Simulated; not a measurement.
# C2Cl2O2: a spread of methods and bases

How do the results and run time of C2Cl2O2 respond when the settings are drawn wide?

Computed with an electronic-structure code, Gaussian basis. Level: the settings change from run to run.

## Step 1: The geometry

The geometry comes from an earlier relaxation with PBE0-D4 in a triple-zeta def2 set; it is a stationary point.

SMILES `O=C(Cl)C(=O)Cl`, 6 atoms, charge 0, spin multiplicity 1.

Atoms are counted from 1 here; the program's logs count them from 0.

Bond lengths: O1–C2 1.178 Å, C2–Cl3 1.738 Å, C2–C4 1.550 Å, C4–O5 1.178 Å, C4–Cl6 1.738 Å. Angles: O1–C2–Cl3 124.1°, O1–C2–C4 124.2°, Cl3–C2–C4 111.7°, C2–C4–O5 124.2°, C2–C4–Cl6 111.7°, O5–C4–Cl6 124.1°.

## Step 2: BHLYP/ANO-RCC-VTZP

This run has charge -1, multiplicity 2, high accuracy, the search for lower states set to light.

Contents of in.yaml:

```yaml
crystal:
  periodic: [false, false, false]
  atoms:
    - {symbol: O, position_ang: [-0.669153, 0.058569, -1.600751]}
    - {symbol: C, position_ang: [-0.366840, -0.394714, -0.556692]}
    - {symbol: Cl, position_ang: [-0.689962, -2.033795, -0.075826]}
    - {symbol: C, position_ang: [0.367607, 0.394469, 0.556362]}
    - {symbol: O, position_ang: [0.675628, -0.060645, 1.597953]}
    - {symbol: Cl, position_ang: [0.682730, 2.036117, 0.078954]}
basis:
  gaussian: {orbitals: ANO-RCC-VTZP}
total_charge: -1
magnetization: {spin_polarized: true, initial_magnetization: 1}
hamiltonian: {xc: {name: BHLYP}}
accuracy: high
scf: {lower_state_search: light}
```

Started as:

```
> dft run in.yaml --threads 4 --pin off --events-out ev --progress --plain --max-ram 10444MiB
```

The log of the run:

```text
Functional definition: BHLYP
  name "BHLYP"
  cite "Becke, J. Chem. Phys. 98, 1372 (1993) doi:10.1063/1.464304"
  cite "Becke, Phys. Rev. A 38, 3098 (1988) doi:10.1103/PhysRevA.38.3098"
  cite "Lee, Yang & Parr, Phys. Rev. B 37, 785 (1988) doi:10.1103/PhysRevB.37.785"
  parameter a = 0.5
  exchange = (1 - a)*b88_x + a*exact_x
  correlation = lyp_c
3501 factors; integrals over basis functions are off by at most 4.1e-9 eV
mean field evaluation 1: about -31290.9320 eV, gradient 3.3e1 eV
mean field evaluation 2: about -31286.5326 eV, gradient 5.1e1 eV
mean field evaluation 4: about -31294.8735 eV, gradient 1.2e0 eV
mean field evaluation 8: about -31295.5213 eV, gradient 1.7e-1 eV
mean field evaluation 16: about -31295.5219 eV, gradient 4.9e-4 eV
mean field -31295.52189697 eV, -1150.0892168469 hartree, gradient 5.3e-8 eV, S^2 0.760966; 0 other end points of the search recorded, 0 dependent functions left out
reference -31295.52192093 eV, -1150.0892177276 hartree; 32, 31 occupied and 156, 157 virtual orbitals, 3501 factors
Total energy: -31295.52192093 eV, -1150.0892177276 hartree
Relativity: scalar
```

Wall time 66 s (4 threads of Arm Neoverse V1, shared host); peak memory 1.4 GiB.

⟨S²⟩ 0.761.

## Step 3: HF/def2-TZVPD

Options: charge +1, multiplicity 2, density fitting with cc-pVTZ-jkfit, high accuracy.

Edit in.yaml of step 2 so:

```diff
@@ -10,7 +10,6 @@
 basis:
-  gaussian: {orbitals: ANO-RCC-VTZP}
-total_charge: -1
+  gaussian: {orbitals: def2-TZVPD, fitting: {mean_field: cc-pVTZ-jkfit}}
+total_charge: 1
 magnetization: {spin_polarized: true, initial_magnetization: 1}
-hamiltonian: {xc: {name: BHLYP}}
+hamiltonian: {xc: {name: HF}}
 accuracy: high
-scf: {lower_state_search: light}
```

Launched as before.

The log of the run (excerpt; [...] marks lines left out):

```text
Functional definition: HF
  name "HF"
  cite "Fock, Z. Phys. 61, 126 (1930) doi:10.1007/BF01340294"
  parent pbe
[...]
558 factors; integrals over basis functions are off by at most 7.0e-1 eV
[...]
mean field -31134.37348903 eV, -1144.1671220854 hartree, gradient 1.4e-8 eV, S^2 0.854317; 6 other end points of the search recorded, 0 dependent functions left out
reference -31134.37348903 eV, -1144.1671220854 hartree; 31, 30 occupied and 215, 216 virtual orbitals, 558 factors
Total energy: -31134.37348903 eV, -1144.1671220854 hartree
```

Run time: 47 s. Hardware: 4 threads of Arm Neoverse V1, shared host; peak memory 0.56 GiB.

⟨S²⟩ 0.854. The spin excess of 0.10 shows a contaminated determinant.

## Step 4: B97/cc-pVTZ

Edit in.yaml of step 3 so:

```diff
@@ -10,6 +10,4 @@
 basis:
-  gaussian: {orbitals: def2-TZVPD, fitting: {mean_field: cc-pVTZ-jkfit}}
-total_charge: 1
-magnetization: {spin_polarized: true, initial_magnetization: 1}
-hamiltonian: {xc: {name: HF}}
-accuracy: high
+  gaussian: {orbitals: cc-pVTZ}
+hamiltonian: {xc: {name: B97}}
+output: {forces: true}
```

The command is unchanged.

The log of the run (excerpt; [...] marks lines left out):

```text
Functional definition: B97
  name "B97"
  cite "Becke, J. Chem. Phys. 107, 8554 (1997) doi:10.1063/1.475007"
[...]
      + integral(e_c_pw_opposite_spin*poly(b97_u_opposite, cos0, cos1, cos2))
1238 factors; their error is unknown
[...]
mean field -31210.76961352 eV, -1146.9746278773 hartree, gradient 5.1e-5 eV, S^2 0.000000; 0 other end points of the search recorded, 0 dependent functions left out
[...]
reference -31210.76963143 eV, -1146.9746285354 hartree; 31, 31 occupied and 157, 157 virtual orbitals, 1238 factors
Total energy: -31210.76963143 eV, -1146.9746285354 hartree
Atom 0 at    -0.669153     0.058569    -1.600751 Å, force    -0.154012     0.183318    -0.495648 eV/Å
Atom 1 at    -0.366840    -0.394714    -0.556692 Å, force     0.098021     0.216442     0.065089 eV/Å
Atom 2 at    -0.689962    -2.033795    -0.075826 Å, force    -0.136246    -0.625259     0.153280 eV/Å
Atom 3 at     0.367607     0.394469     0.556362 Å, force    -0.097344    -0.216659    -0.065382 eV/Å
Atom 4 at     0.675628    -0.060645     1.597953 Å, force     0.156303    -0.184053     0.494658 eV/Å
Atom 5 at     0.682730     2.036117     0.078954 Å, force     0.133277     0.626211    -0.151997 eV/Å
Dipole moment:    -0.001019     0.000327     0.000441 e Å
```

It took 5.5 s on 4 threads of Arm Neoverse V1, shared host; peak memory 0.53 GiB.

Largest force 0.658 eV/Å, dipole 0.01 D.

## Step 5: B97/cc-pVDZ

Set apart from the defaults: charge -1, multiplicity 2, atoms shaken by 0.03 Å, high accuracy.

Contents of in.yaml:

```yaml
crystal:
  periodic: [false, false, false]
  atoms:
    - {symbol: O, position_ang: [-0.637290, 0.088584, -1.629220]}
    - {symbol: C, position_ang: [-0.335553, -0.381397, -0.573572]}
    - {symbol: Cl, position_ang: [-0.657016, -2.051247, -0.093712]}
    - {symbol: C, position_ang: [0.380925, 0.401283, 0.555290]}
    - {symbol: O, position_ang: [0.681381, -0.027693, 1.572622]}
    - {symbol: Cl, position_ang: [0.732476, 2.054136, 0.086559]}
basis:
  gaussian: {orbitals: cc-pVDZ}
total_charge: -1
magnetization: {spin_polarized: true, initial_magnetization: 1}
hamiltonian: {xc: {name: B97}}
accuracy: high
output: {forces: true}
```

Launched as before.

The log of the run (excerpt; [...] marks lines left out):

```text
Functional definition: B97
  name "B97"
  cite "Becke, J. Chem. Phys. 107, 8554 (1997) doi:10.1063/1.475007"
[...]
      + integral(e_c_pw_opposite_spin*poly(b97_u_opposite, cos0, cos1, cos2))
2077 factors; integrals over basis functions are off by at most 7.3e-9 eV
[...]
mean field -31209.08949994 eV, -1146.9128848422 hartree, gradient 8.5e-8 eV, S^2 0.753561; 0 other end points of the search recorded, 0 dependent functions left out
[...]
reference -31209.08950134 eV, -1146.9128848937 hartree; 32, 31 occupied and 60, 61 virtual orbitals, 2077 factors
Total energy: -31209.08950134 eV, -1146.9128848937 hartree
Atom 0 at    -0.637290     0.088584    -1.629220 Å, force    -1.214369     0.540815    -3.239375 eV/Å
Atom 1 at    -0.335553    -0.381397    -0.573572 Å, force     2.490215     3.025461     3.630752 eV/Å
Atom 2 at    -0.657016    -2.051247    -0.093712 Å, force    -0.413863    -1.767637     0.370342 eV/Å
Atom 3 at     0.380925     0.401283     0.555290 Å, force    -3.785701    -1.543795    -7.805041 eV/Å
Atom 4 at     0.681381    -0.027693     1.572622 Å, force     2.459782    -2.555281     7.700889 eV/Å
Atom 5 at     0.732476     2.054136     0.086559 Å, force     0.463936     2.300438    -0.657567 eV/Å
Dipole moment:     0.034132     0.001800     0.077158 e Å
```

Run time: 19 s. Hardware: 4 threads of Arm Neoverse V1, shared host; peak memory 0.89 GiB.

Largest force 8.811 eV/Å, ⟨S²⟩ 0.754.

## Step 6: revPBE/6-31G

This run has charge +1, multiplicity 2, restricted open-shell orbitals, a grid of angular degree 47.

Contents of in.yaml:

```yaml
crystal:
  periodic: [false, false, false]
  atoms:
    - {symbol: O, position_ang: [-0.669153, 0.058569, -1.600751]}
    - {symbol: C, position_ang: [-0.366840, -0.394714, -0.556692]}
    - {symbol: Cl, position_ang: [-0.689962, -2.033795, -0.075826]}
    - {symbol: C, position_ang: [0.367607, 0.394469, 0.556362]}
    - {symbol: O, position_ang: [0.675628, -0.060645, 1.597953]}
    - {symbol: Cl, position_ang: [0.682730, 2.036117, 0.078954]}
basis:
  gaussian: {orbitals: 6-31G, final_grid: {core_spheres: 20, valence_spheres: 16, degree: 47}}
total_charge: 1
magnetization: {spin_polarized: false, initial_magnetization: 1}
hamiltonian: {xc: {name: revPBE}}
output: {forces: true}
```

The command is unchanged.

The log of the run (excerpt; [...] marks lines left out):

```text
Functional definition: revPBE
  name "revPBE"
  cite "Zhang & Yang, Phys. Rev. Lett. 80, 890 (1998) doi:10.1103/PhysRevLett.80.890"
  cite "Perdew, Burke & Ernzerhof, Phys. Rev. Lett. 77, 3865 (1996) doi:10.1103/PhysRevLett.77.3865"
[...]
686 factors; integrals over basis functions are off by at most 1.9e-4 eV
[...]
mean field -31191.67715455 eV, -1146.2729929517 hartree, gradient 1.2e-5 eV, S^2 0.750000; 10 other end points of the search recorded, 0 dependent functions left out
[...]
reference -31191.67718404 eV, -1146.2729940352 hartree; 31, 30 occupied and 31, 32 virtual orbitals, 686 factors
Total energy: -31191.67718404 eV, -1146.2729940352 hartree
Atom 0 at    -0.669153     0.058569    -1.600751 Å, force    -1.072043     1.848023    -3.876160 eV/Å
Atom 1 at    -0.366840    -0.394714    -0.556692 Å, force     1.059542    -1.410411     3.514883 eV/Å
Atom 2 at    -0.689962    -2.033795    -0.075826 Å, force    -0.348982    -1.377340     0.222542 eV/Å
Atom 3 at     0.367607     0.394469     0.556362 Å, force    -1.071456     1.414233    -3.509732 eV/Å
Atom 4 at     0.675628    -0.060645     1.597953 Å, force     1.089080    -1.853489     3.868793 eV/Å
Atom 5 at     0.682730     2.036117     0.078954 Å, force     0.343858     1.378984    -0.220327 eV/Å
Dipole moment:    -0.000595     0.000191     0.000257 e Å
```

Wall time 7.5 s (4 threads of Arm Neoverse V1, shared host).

Largest force 4.426 eV/Å.

## Step 7: r2SCAN/def2-mTZVPP

Options: atoms shaken by 0.03 Å, D4 dispersion, high accuracy.

Contents of in.yaml:

```yaml
crystal:
  periodic: [false, false, false]
  atoms:
    - {symbol: O, position_ang: [-0.659210, 0.016155, -1.618489]}
    - {symbol: C, position_ang: [-0.384357, -0.368488, -0.582378]}
    - {symbol: Cl, position_ang: [-0.709266, -2.021835, -0.080614]}
    - {symbol: C, position_ang: [0.357254, 0.403700, 0.578301]}
    - {symbol: O, position_ang: [0.670833, -0.117200, 1.538765]}
    - {symbol: Cl, position_ang: [0.673809, 2.009526, 0.091151]}
basis:
  gaussian: {orbitals: def2-mTZVPP}
hamiltonian: {xc: {name: r2SCAN}, dispersion: d4}
accuracy: high
output: {forces: true}
```

Launched as before.

The log of the run (excerpt; [...] marks lines left out):

```text
Functional definition: r2SCAN
  name "r2SCAN"
  cite "Furness, Kaplan, Ning, Perdew & Sun, J. Phys. Chem. Lett. 11, 8208 (2020) doi:10.1021/acs.jpclett.0c02405"
  cite "Furness, Kaplan, Ning, Perdew & Sun, J. Phys. Chem. Lett. 11, 9248 (2020) doi:10.1021/acs.jpclett.0c03077"
  parent r2scan
[...]
2662 factors; integrals over basis functions are off by at most 9.4e-9 eV
[...]
mean field -31210.69040427 eV, -1146.9717169911 hartree, gradient 3.3e-8 eV, S^2 0.000000; 0 other end points of the search recorded, 0 dependent functions left out
[...]
reference -31210.69040483 eV, -1146.9717170119 hartree; 31, 31 occupied and 109, 109 virtual orbitals, 2662 factors
Total energy: -31210.73484361 eV, -1146.9733501067 hartree
Atom 0 at    -0.659210     0.016155    -1.618489 Å, force    -0.979303     1.959499    -4.057464 eV/Å
Atom 1 at    -0.384357    -0.368488    -0.582378 Å, force     0.998913    -1.390489     3.772281 eV/Å
Atom 2 at    -0.709266    -2.021835    -0.080614 Å, force    -0.154244    -0.721976     0.293824 eV/Å
Atom 3 at     0.357254     0.403700     0.578301 Å, force    -1.699779     0.492031    -4.406836 eV/Å
Atom 4 at     0.670833    -0.117200     1.538765 Å, force     1.514326    -1.807169     4.549473 eV/Å
Atom 5 at     0.673809     2.009526     0.091151 Å, force     0.320086     1.468105    -0.151276 eV/Å
Dipole moment:     0.025404     0.127377     0.017483 e Å
```

It took 9 s on 4 threads of Arm Neoverse V1, shared host; peak memory 0.52 GiB.

Largest force 5.124 eV/Å, dipole 0.63 D.

## Step 8: r2SCAN/def2-SVPD

This run has coordinates scaled by 1.12, rVV10 dispersion.

Contents of in.yaml:

```yaml
crystal:
  periodic: [false, false, false]
  atoms:
    - {symbol: O, position_ang: [-0.749452, 0.065597, -1.792841]}
    - {symbol: C, position_ang: [-0.410861, -0.442080, -0.623495]}
    - {symbol: Cl, position_ang: [-0.772758, -2.277851, -0.084926]}
    - {symbol: C, position_ang: [0.411720, 0.441805, 0.623126]}
    - {symbol: O, position_ang: [0.756704, -0.067922, 1.789707]}
    - {symbol: Cl, position_ang: [0.764658, 2.280450, 0.088429]}
basis:
  gaussian: {orbitals: def2-SVPD}
hamiltonian: {xc: {name: r2SCAN}, dispersion: rvv10}
output: {forces: true}
```

Launched as before.

The log of the run (excerpt; [...] marks lines left out):

```text
Functional definition: r2SCAN+rVV10
  name "r2SCAN+rVV10"
  cite "Furness, Kaplan, Ning, Perdew & Sun, J. Phys. Chem. Lett. 11, 8208 (2020) doi:10.1021/acs.jpclett.0c02405"
  cite "Furness, Kaplan, Ning, Perdew & Sun, J. Phys. Chem. Lett. 11, 9248 (2020) doi:10.1021/acs.jpclett.0c03077"
  cite "Vydrov & Van Voorhis, J. Chem. Phys. 133, 244103 (2010) doi:10.1063/1.3521275"
  cite "Sabatini, Gorni & de Gironcoli, Phys. Rev. B 87, 041108(R) (2013) doi:10.1103/PhysRevB.87.041108"
  cite "Ning et al., Phys. Rev. B 106, 075422 (2022) doi:10.1103/PhysRevB.106.075422"
  parent "r2scan"
[...]
1260 factors; their error is unknown
[...]
mean field -31191.34598393 eV, -1146.2608226559 hartree, gradient 5.6e-6 eV, S^2 0.000000; 0 other end points of the search recorded, 0 dependent functions left out
[...]
reference -31191.34600319 eV, -1146.2608233636 hartree; 31, 31 occupied and 109, 109 virtual orbitals, 1260 factors
Total energy: -31191.34600319 eV, -1146.2608233636 hartree
Atom 0 at    -0.749452     0.065597    -1.792841 Å, force     2.384534    -3.583293     8.241876 eV/Å
Atom 1 at    -0.410861    -0.442080    -0.623495 Å, force    -1.416936     2.601993    -5.255360 eV/Å
Atom 2 at    -0.772758    -2.277851    -0.084926 Å, force     0.579091     2.784258    -0.747150 eV/Å
Atom 3 at     0.411720     0.441805     0.623126 Å, force     1.448758    -2.612202     5.241601 eV/Å
Atom 4 at     0.756704    -0.067922     1.789707 Å, force    -2.430080     3.597906    -8.222183 eV/Å
Atom 5 at     0.764658     2.280450     0.088429 Å, force    -0.565367    -2.788661     0.741217 eV/Å
Dipole moment:    -0.001025     0.000329     0.000443 e Å
```

Wall time 4.6 s (4 threads of Arm Neoverse V1, shared host).

Largest force 9.298 eV/Å, dipole 0.01 D.

## Step 9: revPBE0/cc-pVDZ

Options: charge -1, multiplicity 2, coordinates scaled by 0.96, a point charge of 0.50 e beside it.

Contents of in.yaml:

```yaml
crystal:
  periodic: [false, false, false]
  atoms:
    - {symbol: O, position_ang: [-0.642387, 0.056226, -1.536720]}
    - {symbol: C, position_ang: [-0.352167, -0.378925, -0.534425]}
    - {symbol: Cl, position_ang: [-0.662364, -1.952443, -0.072793]}
    - {symbol: C, position_ang: [0.352903, 0.378690, 0.534108]}
    - {symbol: O, position_ang: [0.648603, -0.058219, 1.534034]}
    - {symbol: Cl, position_ang: [0.655421, 1.954672, 0.075796]}
basis:
  gaussian: {orbitals: cc-pVDZ, point_charges: [{charge: 0.50, position_ang: [5.043, 0.339, -0.206]}]}
total_charge: -1
magnetization: {spin_polarized: true, initial_magnetization: 1}
hamiltonian: {xc: {name: revPBE0}}
output: {forces: true}
```

Same command.

The log of the run (excerpt; [...] marks lines left out):

```text
Functional definition: revPBE0
  name "revPBE0"
  cite "Zhang & Yang, Phys. Rev. Lett. 80, 890 (1998) doi:10.1103/PhysRevLett.80.890"
  cite "Adamo & Barone, J. Chem. Phys. 110, 6158 (1999) doi:10.1063/1.478522"
  cite "Perdew, Burke & Ernzerhof, Phys. Rev. Lett. 77, 3865 (1996) doi:10.1103/PhysRevLett.77.3865"
[...]
912 factors; integrals over basis functions are off by at most 1.1e-3 eV
[...]
mean field -31207.78244811 eV, -1146.8648515734 hartree, gradient 3.0e-5 eV, S^2 0.754319; 0 other end points of the search recorded, 0 dependent functions left out
[...]
reference -31207.78246900 eV, -1146.8648523410 hartree; 32, 31 occupied and 60, 61 virtual orbitals, 912 factors
Total energy: -31207.78246900 eV, -1146.8648523410 hartree
Atom 0 at    -0.642387     0.056226    -1.536720 Å, force    -3.253012     3.584247   -10.349033 eV/Å
Atom 1 at    -0.352167    -0.378925    -0.534425 Å, force     4.144609     1.455883     8.566591 eV/Å
Atom 2 at    -0.662364    -1.952443    -0.072793 Å, force    -0.897117    -4.301763     1.081435 eV/Å
Atom 3 at     0.352903     0.378690     0.534108 Å, force    -4.322093    -1.537423    -8.827954 eV/Å
Atom 4 at     0.648603    -0.058219     1.534034 Å, force     3.546046    -3.669390    10.621597 eV/Å
Atom 5 at     0.655421     1.954672     0.075796 Å, force     1.020296     4.462046    -1.123297 eV/Å
Dipole moment:    -0.079292    -0.035427    -0.015987 e Å
```

Run time: 2.3 s. Hardware: 4 threads of Arm Neoverse V1, shared host.

Largest force 11.784 eV/Å, ⟨S²⟩ 0.754.

## Step 10: r2SCANh/aug-pcseg-2

Set apart from the defaults: charge +1, multiplicity 2, density fitting with def2-universal-jkfit, D4 dispersion.

Contents of in.yaml:

```yaml
crystal:
  periodic: [false, false, false]
  atoms:
    - {symbol: O, position_ang: [-0.669153, 0.058569, -1.600751]}
    - {symbol: C, position_ang: [-0.366840, -0.394714, -0.556692]}
    - {symbol: Cl, position_ang: [-0.689962, -2.033795, -0.075826]}
    - {symbol: C, position_ang: [0.367607, 0.394469, 0.556362]}
    - {symbol: O, position_ang: [0.675628, -0.060645, 1.597953]}
    - {symbol: Cl, position_ang: [0.682730, 2.036117, 0.078954]}
basis:
  gaussian: {orbitals: aug-pcseg-2, fitting: {mean_field: def2-universal-jkfit}}
total_charge: 1
magnetization: {spin_polarized: true, initial_magnetization: 1}
hamiltonian: {xc: {name: r2SCANh}, dispersion: d4}
output: {forces: true}
```

Launched as before.

The log of the run (excerpt; [...] marks lines left out):

```text
Functional definition: r2SCANh
  name "r2SCANh"
  cite "Bursch, Neugebauer, Ehlert & Grimme, J. Chem. Phys. 156, 134105 (2022) doi:10.1063/5.0086040"
  cite "Furness, Kaplan, Ning, Perdew & Sun, J. Phys. Chem. Lett. 11, 8208 (2020) doi:10.1021/acs.jpclett.0c02405"
  cite "Furness, Kaplan, Ning, Perdew & Sun, J. Phys. Chem. Lett. 11, 9248 (2020) doi:10.1021/acs.jpclett.0c03077"
  parent r2scan
[...]
560 factors; integrals over basis functions are off by at most 9.0e-1 eV
[...]
mean field -31200.30339929 eV, -1146.5900015987 hartree, gradient 8.2e-5 eV, S^2 0.761145; 1 other end points of the search recorded, 0 dependent functions left out
[...]
reference -31200.30342339 eV, -1146.5900024844 hartree; 31, 30 occupied and 253, 254 virtual orbitals, 560 factors
Total energy: -31200.34624515 eV, -1146.5915761551 hartree
Atom 0 at    -0.669153     0.058569    -1.600751 Å, force     0.157993     0.160187     0.252018 eV/Å
Atom 1 at    -0.366840    -0.394714    -0.556692 Å, force    -0.603623    -1.974760     0.072081 eV/Å
Atom 2 at    -0.689962    -2.033795    -0.075826 Å, force     0.164300     1.018029    -0.383700 eV/Å
Atom 3 at     0.367607     0.394469     0.556362 Å, force     0.601736     1.975365    -0.071265 eV/Å
Atom 4 at     0.675628    -0.060645     1.597953 Å, force    -0.161661    -0.159010    -0.250432 eV/Å
Atom 5 at     0.682730     2.036117     0.078954 Å, force    -0.158746    -1.019811     0.381298 eV/Å
Dipole moment:    -0.000634     0.000204     0.000274 e Å
```

It took 25 s on 4 threads of Arm Neoverse V1, shared host; peak memory 0.74 GiB.

Largest force 2.066 eV/Å, ⟨S²⟩ 0.761.

## Step 11: The runs in one table

| level | charge | multiplicity | geometry | functions | energy (eV) | time |
| --- | --- | --- | --- | --- | --- | --- |
| BHLYP/ANO-RCC-VTZP | -1 | 2 | relaxed | 188 | -31295.522 | 66 s |
| HF/def2-TZVPD | 1 | 2 | relaxed | 246 | -31134.373 | 47 s |
| B97/cc-pVTZ | 0 | 1 | relaxed | 188 | -31210.770 | 5.5 s |
| B97/cc-pVDZ | -1 | 2 | shaken | 92 | -31209.090 | 19 s |
| revPBE/6-31G | 1 | 2 | relaxed | 62 | -31191.677 | 7.5 s |
| r2SCAN/def2-mTZVPP | 0 | 1 | shaken | 140 | -31210.735 | 9 s |
| r2SCAN/def2-SVPD | 0 | 1 | scaled | 140 | -31191.346 | 4.6 s |
| revPBE0/cc-pVDZ | -1 | 2 | scaled, point charge | 92 | -31207.782 | 2.3 s |
| r2SCANh/aug-pcseg-2 | 1 | 2 | relaxed | 284 | -31200.346 | 25 s |

## Step 12: Results

| quantity | value |
| --- | --- |
| runs | 9 |
| quickest | revPBE0/cc-pVDZ, 2.3 s |
| slowest | BHLYP/ANO-RCC-VTZP, 66 s |

**Reading.** The runs differ in state or geometry as well as level, so their energies can't be set against each other. BHLYP/ANO-RCC-VTZP took 28 times as long as revPBE0/cc-pVDZ. The jobs differ in tasks and options as well as level. At the PBE0-D4/def2-TZVP geometry and in the same state, runs without warnings or point charges leave forces up to 0.66 eV/Å (B97/cc-pVTZ), against 9.3 eV/Å where the atoms were moved.
